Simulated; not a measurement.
MoSe$_{2}$ (P6_3/mmc): measured values beside static-lattice DFT from the program (plane waves, PAW), each functional on its own relaxed cell.

Basis and source of the measured values:
- a, c: room temperature; 300 K; as given in arXiv:1605.07067
- gap: bulk 2H; room temperature; as given in Carlos M. O. Bastos, Rafael Besse, Juarez L. F. Da Silva et al., Physical Review Materials (2019), arXiv:1903.08112

| quantity | measured | r²SCAN+D4 |
|---|---|---|
| a (Å) | 3.289 | ? |
| c (Å) | 12.927 | ? |
| gap (eV) | 1.09 | ? |

What belongs in the gaps?


- a (Å), r²SCAN+D4: 3.307
- c (Å), r²SCAN+D4: 13.165
- gap (eV), r²SCAN+D4: 1.03

Where the basis is not the static lattice, differences also hold thermal and zero-point effects, which the calculations leave out.

The cell was relaxed under the symmetry of its start. Rows with no word on spin ran without spin polarisation. Spin–orbit coupling is left out wherever it is not named.

Potentials: the earlier of the program's two PAW sets. The files were generated under PBE; for other functionals the program regenerates the frozen cores, and for LDA and PBEsol the local potential too.

The program is a plane-wave DFT code.
